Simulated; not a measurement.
Computed properties of Ta

Ta:
Space group Im-3m (No. 229); a = b = c = 3.3052 Å, α = β = γ = 90.00°

```csv
atom,site,symmetry,x,y,z
Ta,2a,m-3m,0.0000,0.0000,0.0000
```
(The calculation used a cell of 1 atom; values per cell refer to that cell.)

Space group Im-3m (No. 229), bcc (W type); conventional cell a = b = c = 3.3052 Å, α = β = γ = 90.00°.

Method: DFT-r²SCAN with PAW potentials. Geometry: relaxed at this level of theory. Other levels are named where they apply.

**Cell and energy**

| Item | Value |
|---|---|
| Volume per atom | 18.05 Å³ |
| Density | 16.64 g/cm³ |

**Electronic structure**

| Item | Value |
|---|---|
| Electronic character | metallic (no gap) |
| Density of states at the Fermi level | 1.2 states/eV per atom (mean over ±0.08 eV) |
| Gap with spin–orbit coupling | none (metallic) |

**Mechanics**

| Quantity | Result |
|---|---|
| Bulk modulus (Birch–Murnaghan fit) | 202 GPa |
| Pressure derivative B′ | 3.8 |
| Elastic constants (relaxed ions, GPa) | C11 = 275, C12 = 166, C44 = 74.4 |
| Mechanical stability | stable (all eigenvalues of C positive) |
| Hill bulk and shear moduli | 202 and 65.6 GPa |
| Young's modulus | 178 GPa |
| Poisson's ratio | 0.35 |
| Debye temperature from the elastic constants | 253 K |

Measured values beside these (the calculation is for a static lattice, so differences also hold thermal and zero-point effects unless the basis says static lattice):

| quantity | measured | r²SCAN | basis and source |
|---|---|---|---|
| a (Å) | 3.299 | 3.305 | static lattice; 0 K; static lattice: zero-point anharmonic expansion removed; as given in Daniel Mejia-Rodriguez, S. B. Trickey, Physical review. B. (2018), arXiv:1807.09216 |
| B₀ (GPa) | 198 | 202 | static lattice; 0 K; corrected for temperature and zero-point phonon effects; as given in H. Levämäki, M. P. J. Punkkinen, K. Kokko et al., Physical Review B (2014), arXiv:1402.3671 |
| C11 (GPa) | 266 | 275 | 0 K or low temperature; 0 K; extrapolated to 0 K; zero-point effects included; as given in Rui Wang, Xiaoxiao Ma, Linfeng Zhang et al., Physical Review Materials (2022), arXiv:2209.12322 |
| C12 (GPa) | 158 | 166 | 0 K or low temperature; 0 K; extrapolated to 0 K; zero-point effects included; as given in Rui Wang, Xiaoxiao Ma, Linfeng Zhang et al., Physical Review Materials (2022), arXiv:2209.12322 |
| C44 (GPa) | 87.4 | 74.4 | 0 K or low temperature; 0 K; extrapolated to 0 K; zero-point effects included; as given in Rui Wang, Xiaoxiao Ma, Linfeng Zhang et al., Physical Review Materials (2022), arXiv:2209.12322 |

Symmetry was held in the r²SCAN relaxation. The run is not spin-polarised. As this level gives no gap, shear constants depend on the k-mesh and smearing (Fermi–Dirac, 0.1 eV here). Spin–orbit coupling is left out wherever it is not named.

Potentials: the earlier of the program's two PAW sets. The files were generated under PBE; for other functionals the program regenerates the frozen cores, and for LDA and PBEsol the local potential too.
